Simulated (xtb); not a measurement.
xtb input (GFN2-xTB):

```bash
xtb mol.xyz --gfn 2 --ohess tight --chrg 0 --uhf 2
```
mol.xyz:
```
4

N      0.01193718     0.00844283     0.28308792
H     -0.59530301    -0.75229275    -0.08445673
H     -0.36717129     0.89531421    -0.04374348
H      0.92652126    -0.10121452    -0.13594760
```

Output (`--uhf 2` gives the triplet, not the singlet ground state of ammonia. One N–H bond breaks during the optimisation, so the dipole, frequencies and thermochemistry below are those of a loose planar H···NH2 complex):

```
-----------------------------------------------------------
     |                   =====================                   |
     |                           x T B                           |
     |                   =====================                   |
     |                         S. Grimme                         |
     |          Mulliken Center for Theoretical Chemistry        |
     |                    University of Bonn                     |
      -----------------------------------------------------------

   xtb is free software: you can redistribute it and/or modify it under
   the terms of the GNU Lesser General Public License as published by
   the Free Software Foundation, either version 3 of the License, or
   (at your option) any later version.

   xtb is distributed in the hope that it will be useful,
   but WITHOUT ANY WARRANTY; without even the implied warranty of
   MERCHANTABILITY or FITNESS FOR A PARTICULAR PURPOSE.  See the
   GNU Lesser General Public License for more details.

   Cite this work as:
   * C. Bannwarth, E. Caldeweyher, S. Ehlert, A. Hansen, P. Pracht,
     J. Seibert, S. Spicher, S. Grimme, WIREs Comput. Mol. Sci., 2020, 11,
     e01493. DOI: 10.1002/wcms.1493

   for GFN2-xTB:
   * C. Bannwarth, S. Ehlert and S. Grimme., J. Chem. Theory Comput., 2019,
     15, 1652-1671. DOI: 10.1021/acs.jctc.8b01176
   for GFN1-xTB:
   * S. Grimme, C. Bannwarth, P. Shushkov, J. Chem. Theory Comput., 2017,
     13, 1989-2009. DOI: 10.1021/acs.jctc.7b00118
   for GFN0-xTB:
   * P. Pracht, E. Caldeweyher, S. Ehlert, S. Grimme, ChemRxiv, 2019, preprint.
     DOI: 10.26434/chemrxiv.8326202.v1
   for GFN-FF:
   * S. Spicher and S. Grimme, Angew. Chem. Int. Ed., 2020, 59, 15665-15673.
     DOI: 10.1002/anie.202004239

   for ALPB and GBSA implicit solvation:
   * S. Ehlert, M. Stahn, S. Spicher, S. Grimme, J. Chem. Theory Comput.,
     2021, 17, 4250-4261. DOI: 10.1021/acs.jctc.1c00471

   for ddCOSMO and CPCM-X implicit solvation:
   * M. Stahn, S. Ehlert, S. Grimme, J. Phys. Chem. A,
     2023, XX, XXXX-XXXX. DOI: 10.1021/acs.jpca.3c04382

   for DFT-D4:
   * E. Caldeweyher, C. Bannwarth and S. Grimme, J. Chem. Phys., 2017,
     147, 034112. DOI: 10.1063/1.4993215
   * E. Caldeweyher, S. Ehlert, A. Hansen, H. Neugebauer, S. Spicher,
     C. Bannwarth and S. Grimme, J. Chem. Phys., 2019, 150, 154122.
     DOI: 10.1063/1.5090222
   * E. Caldeweyher, J.-M. Mewes, S. Ehlert and S. Grimme, Phys. Chem. Chem. Phys.
     2020, 22, 8499-8512. DOI: 10.1039/D0CP00502A

   for sTDA-xTB:
   * S. Grimme and C. Bannwarth, J. Chem. Phys., 2016, 145, 054103.
     DOI: 10.1063/1.4959605

   in the mass-spec context:
   * V. Asgeirsson, C. Bauer and S. Grimme, Chem. Sci., 2017, 8, 4879.
[...]
     4   1 H    0.964 --     1 N    0.960
 ---------------------------------------------------------------------------

Topologies differ in total number of bonds
Writing topology from bond orders to xtbtopo.mol

molecular dipole:
                 x           y           z       tot (Debye)
 q only:        0.388       0.501       0.018
   full:        0.597       0.761       0.026       2.458
molecular quadrupole (traceless):
                xx          xy          yy          xz          yz          zz
 q only:        0.362      -0.637       0.085      -0.061       0.054      -0.447
  q+dip:        0.654      -0.480       0.537      -0.080       0.126      -1.192
   full:        0.450      -0.585       0.277      -0.065       0.087      -0.727

           -------------------------------------------------
Molecule has the following symmetry elements: (C2) 2*(sigma)
It seems to be the C2v point group
          |                Geometry Summary                 |
           -------------------------------------------------

      molecular mass/u    :       17.0305255
   center of mass at/Å    :        0.1080157       0.1826841       0.0149591
  moments of inertia/u·Å² :        0.1413709E+01   0.5530650E+01   0.6944253E+01
rotational constants/cm⁻¹ :        0.1192440E+02   0.3048038E+01   0.2427566E+01

           -------------------------------------------------
          |               Frequency Printout                |
           -------------------------------------------------
 projected vibrational frequencies (cm⁻¹)
eigval :       -0.00    -0.00    -0.00     0.00     0.00     0.00
eigval :      110.29   238.44   390.31  1252.21  3350.17  3445.14
 reduced masses (amu)
   1:  1.99   2: 10.83   3: 10.10   4:  1.75   5:  2.21   6: 11.47   7:  2.04   8:  3.18
   9:  1.63  10:  2.27  11:  1.44  12:  2.17
 IR intensities (km·mol⁻¹)
   1:  7.65   2:  3.72   3:  3.30   4: 34.15   5: 33.59   6:  0.77   7: 39.79   8:198.59
   9: 42.96  10: 40.00  11:  2.97  12:  1.37
 Raman intensities (Ä⁴*amu⁻¹)
   1:  0.00   2:  0.00   3:  0.00   4:  0.00   5:  0.00   6:  0.00   7:  0.00   8:  0.00
   9:  0.00  10:  0.00  11:  0.00  12:  0.00
 output can be read by thermo (or use thermo option).
 writing <g98.out> molden fake output.
 recommended (thermochemical) frequency scaling factor: 1.0
           -------------------------------------------------
          |             Thermodynamic Functions             |
           -------------------------------------------------

c2v symmetry found (for desy threshold:  0.10E+00) used in thermo

          ...................................................
          :                      SETUP                      :
          :.................................................:
          :  # frequencies                           6      :
          :  # imaginary freq.                       0      :
          :  linear?                             false      :
          :  only rotor calc.                    false      :
          :  symmetry                              c2v      :
          :  rotational number                       2      :
          :  scaling factor                  1.0000000      :
          :  rotor cutoff                   50.0000000 cm⁻¹ :
          :  imag. cutoff                  -20.0000000 cm⁻¹ :
          :.................................................:

    mode    ω/cm⁻¹     T·S(HO)/kcal·mol⁻¹    T·S(FR)/kcal·mol⁻¹   T·S(vib)
   ------------------------------------------------------------------------
       1    110.29    -0.97309 ( 95.95%)    -0.81257 (  4.05%)    -0.96658
       2    238.44    -0.54099 ( 99.81%)    -0.58930 (  0.19%)    -0.54108
   ------------------------------------------------------------------------

   temp. (K)  partition function   enthalpy   heat capacity  entropy
                                   cal/mol     cal/K/mol   cal/K/mol   J/K/mol
 298.15  VIB   4.19                  972.991      5.347      6.089
         ROT   281.                  888.752      2.981     14.189
         INT  0.118E+04             1861.743      8.328     20.278
         TR   0.680E+26             1481.254      4.968     34.426
         TOT                        3342.9970    13.2960    54.7041   228.8821

       T/K    H(0)-H(T)+PV         H(T)/Eh          T*S/Eh         G(T)/Eh
   ------------------------------------------------------------------------
    298.15    0.532740E-02    0.253447E-01    0.259917E-01   -0.647041E-03
   ------------------------------------------------------------------------

         :::::::::::::::::::::::::::::::::::::::::::::::::::::
         ::                  THERMODYNAMIC                  ::
         :::::::::::::::::::::::::::::::::::::::::::::::::::::
         :: total free energy          -4.204630870482 Eh   ::
         ::.................................................::
         :: total energy               -4.203983829437 Eh   ::
         :: zero point energy           0.020017251313 Eh   ::
Note: The following floating-point exceptions are signalling: IEEE_UNDERFLOW_FLAG IEEE_DENORMAL
normal termination of xtb
         :: G(RRHO) w/o ZPVE           -0.020664292358 Eh   ::
         :: G(RRHO) contrib.           -0.000647041045 Eh   ::
         :::::::::::::::::::::::::::::::::::::::::::::::::::::

optimized geometry written to: xtbopt.xyz

           -------------------------------------------------
          | TOTAL ENERGY               -4.203983829437 Eh   |
          | TOTAL ENTHALPY             -4.178639173284 Eh   |
          | TOTAL FREE ENERGY          -4.204630870482 Eh   |
          | GRADIENT NORM               0.000091200371 Eh/α |
          | HOMO-LUMO GAP              10.948250016731 eV   |
           -------------------------------------------------

------------------------------------------------------------------------
------------------------------------------------------------------------
 total:
 SCF:
 ANC optimizer:
 analytical hessian:
```
